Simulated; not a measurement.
# F2 (fluorine), step by step

We compute a geometry optimisation (singlet F2, CCSD/def2-TZVP), then vibrational wavenumbers (singlet F2, CCSD/def2-TZVP), then a single-point energy (singlet F2, MP2/STO-3G), then a single-point energy (doublet [F2]+, UMP2/STO-3G), then a structure relaxation (doublet [F2]+, UCCSD/def2-TZVP) of F2. 

The calculation is run with an electronic-structure code.

1 further run of the same task is left out (set aside as unsound or not needed).

**What was measured.**

From NIST CCCBDB, for the gas: adiabatic ionisation energy 15.7 eV.

The results are compared with them further down.

## 1. The structure to begin with

F2 has 2 atoms, charge 0, and is taken as a singlet. As SMILES, `FF`. All atoms were displaced at random from a relaxed shape. The run starts from this shape.

Bond lengths: F1–F2 1.433 Å.

## 2. A geometry optimisation at CCSD/def2-TZVP (run 1)

Input file molecule.yaml:

```yaml
crystal:
  periodic: [false, false, false]
  atoms:
    - symbol: F
      position_ang: [-0.651317, 0.211464, -0.328762]
    - symbol: F
      position_ang: [0.548725, -0.258812, 0.298214]
basis:
  gaussian:
    orbitals: def2-TZVP
correlation:
  method: ccsd
scf:
  omitted_lower_state_checks: [cluster_reference]
relax: {}
```

On the command line:

```bash
$ dft run molecule.yaml --threads 1 --pin off --max-ram 2610MiB --events-out events.jsonl --progress --plain --runs-dir runs
```

The program printed:

```text
Warning: RAYON_NUM_THREADS=1 ignored (pool sized by the plan → 1); use --threads N
The last accepted step is kept in runs//last_step.txt (removed where the run ends without a failure and the disk answers)
[... 30 lines left out ...]
2 core orbitals not correlated: weight in the atoms' cores, before any rotation towards them, 1.000 or more for the frozen orbitals, at most 0.000 for the correlated occupied ones
[... 54 lines left out ...]
2 core orbitals not correlated: weight in the atoms' cores, before any rotation towards them, 1.000 or more for the frozen orbitals, at most 0.000 for the correlated occupied ones
[... 35 lines left out ...]
Dipole moment:    -0.000000     0.000000    -0.000000 e Å
Checks for a lower state left out: cluster_reference
```

It took 13 s on 1 thread of Arm Neoverse V2, shared host; peak memory 0.16 GiB.

The path in brief:

```
step  energy from the first frame kept (eV)  largest force (eV/Å)
   1                                 0.0000                1.1924
   2                                -0.0188                0.5688
   3                                -0.0237                0.0641
   4                                -0.0237                0.0226
   5                                -0.0237                0.0001
```

After the run. Bond lengths: F1–F2 1.395 Å.

## 3. The harmonic vibrations at CCSD/def2-TZVP (run 2)

Input file molecule.yaml:

```yaml
crystal:
  periodic: [false, false, false]
  atoms:
    - {symbol: F, position_ang: [-0.635365, 0.205213, -0.320428]}
    - {symbol: F, position_ang: [0.532773, -0.252561, 0.289880]}
basis:
  gaussian:
    orbitals: def2-TZVP
correlation:
  method: ccsd
scf:
  omitted_lower_state_checks: [cluster_reference]
phonons: {}
```

On the command line:

```bash
$ dft run molecule.yaml --threads 1 --pin off --max-ram 2610MiB --events-out events.jsonl --progress --plain --runs-dir runs
```

The program printed:

```text
Warning: RAYON_NUM_THREADS=1 ignored (pool sized by the plan → 1); use --threads N
[... 46 lines left out ...]
2 core orbitals not correlated: weight in the atoms' cores, before any rotation towards them, 1.000 or more for the frozen orbitals, at most 0.000 for the correlated occupied ones
[... 51 lines left out ...]
2 core orbitals not correlated: weight in the atoms' cores, before any rotation towards them, 1.000 or more for the frozen orbitals, at most 0.000 for the correlated occupied ones
[... 34 lines left out ...]
Dipole moment:     0.000000    -0.000000     0.000000 e Å
[... 1 line left out ...]
Checks for a lower state left out: cluster_reference
```

Wall time 15 s (1 thread of Arm Neoverse V2, shared host); peak memory 0.16 GiB.

## 4. A single-point energy at MP2/STO-3G (run 3)

Input file run.yaml:

```yaml
crystal:
  periodic: [false, false, false]
  atoms:
    - {symbol: F, position_ang: [-0.635365, 0.205213, -0.320428]}
    - {symbol: F, position_ang: [0.532773, -0.252561, 0.289880]}
basis:
  gaussian: {orbitals: STO-3G}
output: {orbitals: {seedname: orbitals}}
correlation: {method: mp2}
```

On the command line:

```bash
$ dft run run.yaml --threads 1 --pin off --max-ram 2610MiB --events-out events.jsonl --progress --plain --runs-dir runs
```

The program printed:

```text
Warning: RAYON_NUM_THREADS=1 ignored (pool sized by the plan → 1); use --threads N
Functional definition: HF
  name "HF"
  exchange = exact_x
  correlation = 0
140 factors; integrals over basis functions are off by at most 2.4e-6 eV
mean field evaluation 1: about -5332.4376 eV, gradient 6.2e0 eV
mean field evaluation 2: about -5332.5298 eV, gradient 6.5e0 eV
mean field evaluation 4: about -5332.6588 eV, gradient 8.6e-2 eV
mean field evaluation 8: about -5332.6586 eV, gradient 1.6e-5 eV
mean field -5332.65860244 eV, -195.9715890337 hartree, gradient 1.0e-6 eV, S^2 0.000000; 0 other end points of the search recorded, 0 dependent functions left out; unrestricted orbitals would lower it
2 core orbitals not correlated: weight in the atoms' cores, before any rotation towards them, 1.000 or more for the frozen orbitals, at most 0.000 for the correlated occupied ones
reference -5332.65860244 eV, -195.9715890337 hartree; 7, 7 occupied and 1, 1 virtual orbitals, 140 factors
second order -1.36598348 eV of doubles, -0.00000000 eV of singles
Total energy: -5334.02458592 eV, -196.0217880007 hartree
```

Wall time 0.04 s (1 thread of Arm Neoverse V2, shared host).

## 5. The doublet cation: the energy at UMP2/STO-3G (run 4)

Input file molecule.yaml:

```yaml
crystal:
  periodic: [false, false, false]
  atoms:
    - {symbol: F, position_ang: [-0.635365, 0.205213, -0.320428]}
    - {symbol: F, position_ang: [0.532773, -0.252561, 0.289880]}
basis:
  gaussian: {orbitals: STO-3G}
total_charge: 1
magnetization: {spin_polarized: true, initial_magnetization: 1}
correlation: {method: mp2}
```

On the command line:

```bash
$ dft run molecule.yaml --threads 1 --pin off --max-ram 2610MiB --events-out events.jsonl --progress --plain --runs-dir runs
```

The program printed (excerpt; [...] marks lines left out):

```text
Warning: RAYON_NUM_THREADS=1 ignored (pool sized by the plan → 1); use --threads N
[... 2 set-up lines as earlier in the session ...]
[...]
140 factors; integrals over basis functions are off by at most 2.4e-6 eV
[...]
mean field -5321.47053674 eV, -195.5604352029 hartree, gradient 2.7e-6 eV, S^2 0.892304; 14 other end points of the search recorded, 0 dependent functions left out
2 core orbitals not correlated: weight in the atoms' cores, before any rotation towards them, 1.000 or more for the frozen orbitals, at most 0.000 for the correlated occupied ones
reference -5321.47053674 eV, -195.5604352029 hartree; 7, 6 occupied and 1, 2 virtual orbitals, 140 factors
second order -0.96807769 eV of doubles, -0.00000000 eV of singles
Total energy: -5322.43861443 eV, -195.5960114019 hartree
```

Wall time 0.1 s (1 thread of Arm Neoverse V2, shared host).

## 6. The doublet cation: a geometry optimisation at UCCSD/def2-TZVP (run 5)

Input file job.yaml:

```yaml
crystal:
  periodic: [false, false, false]
  atoms:
    - {symbol: F, position_ang: [-0.635365, 0.205213, -0.320428]}
    - {symbol: F, position_ang: [0.532773, -0.252561, 0.289880]}
basis:
  gaussian:
    orbitals: def2-TZVP
total_charge: 1
magnetization:
  spin_polarized: true
  initial_magnetization: 1
correlation:
  method: ccsd
scf:
  omitted_lower_state_checks: [cluster_reference]
relax: {}
```

On the command line:

```bash
$ dft run job.yaml --threads 1 --pin off --max-ram 2610MiB --events-out events.jsonl --progress --plain --runs-dir runs
```

The program printed:

```text
Warning: RAYON_NUM_THREADS=1 ignored (pool sized by the plan → 1); use --threads N
[... 1 set-up line as earlier in the session ...]
[... 42 lines left out ...]
2 core orbitals not correlated: weight in the atoms' cores, before any rotation towards them, 1.000 or more for the frozen orbitals, at most 0.000 for the correlated occupied ones
[... 70 lines left out ...]
2 core orbitals not correlated: weight in the atoms' cores, before any rotation towards them, 1.000 or more for the frozen orbitals, at most 0.000 for the correlated occupied ones
[... 47 lines left out ...]
Dipole moment:    -0.018428     0.007222    -0.009628 e Å
Checks for a lower state left out: cluster_reference
```

Wall time 53 s (1 thread of Arm Neoverse V2, shared host); peak memory 0.27 GiB.

The path in brief:

```
step  energy from the first frame kept (eV)  largest force (eV/Å)
   1                                 0.0000                3.9901
   2                                -0.1982                2.0573
   3                                -0.2378                0.9864
   4                                -0.2462                0.0918
   5                                -0.2463                0.0031
```

After the run. Bond lengths: F1–F2 1.287 Å.

## 7. Summary of results

```
                                                                               quantity          value
                                         run 1, CCSD/def2-TZVP: total energy at the end  -199.28800 Eh
                              run 1, CCSD/def2-TZVP: dipole moment (correlated density)         0.00 D
                     run 1, CCSD/def2-TZVP: correlation energy (2 core orbitals frozen)     -521.6 mEh
                                                     run 1, CCSD/def2-TZVP: bond length        1.395 Å
                                                   run 1, CCSD/def2-TZVP: T1 diagnostic          0.011
                                        run 2, CCSD/def2-TZVP: largest force on an atom     0.000 eV/Å
                                             run 2, CCSD/def2-TZVP: harmonic wavenumber      1009 cm⁻¹
                                               run 2, CCSD/def2-TZVP: zero-point energy     6.0 kJ/mol
                                                        run 3, MP2/STO-3G: total energy  -196.02179 Eh
                                 run 3, MP2/STO-3G: HOMO energy (Hartree–Fock orbitals)      -12.71 eV
                                 run 3, MP2/STO-3G: LUMO energy (Hartree–Fock orbitals)        9.87 eV
                               run 3, MP2/STO-3G: HOMO–LUMO gap (Hartree–Fock orbitals)       22.57 eV
                         run 3, MP2/STO-3G: correlation energy (2 core orbitals frozen)      -50.2 mEh
                                                    doublet cation, run 4: total energy  -195.59601 Eh
                     doublet cation, run 4: correlation energy (2 core orbitals frozen)      -35.6 mEh
                               doublet cation, run 4: ⟨S²⟩ of the reference determinant          0.892
                                         doublet cation, run 5: total energy at the end  -198.71393 Eh
                     doublet cation, run 5: correlation energy (2 core orbitals frozen)     -495.2 mEh
                                                     doublet cation, run 5: bond length        1.287 Å
                               doublet cation, run 5: ⟨S²⟩ of the reference determinant          0.796
                                                   doublet cation, run 5: T1 diagnostic          0.085
                         vertical ionisation energy (to the doublet cation), MP2/STO-3G      11.586 eV
adiabatic ionisation energy (to the doublet cation, no zero-point term), CCSD/def2-TZVP      15.621 eV
```

In words: At MP2/STO-3G: removing an electron at fixed nuclei costs 11.59 eV (267 kcal/mol). In a minimal basis such a difference can be off by several eV, whatever the method. At CCSD/def2-TZVP: the adiabatic ionisation energy (to the doublet cation, no zero-point term) is 15.62 eV (1507 kJ/mol). The measured adiabatic value is 15.70 eV (NIST CCCBDB), which includes the change in zero-point energy. The restricted solution (run 1, CCSD/def2-TZVP) is unstable to spin breaking: an unrestricted one lies lower. The optimisation (run 1, CCSD/def2-TZVP) took 4 steps and changed the energy by -0.024 eV.
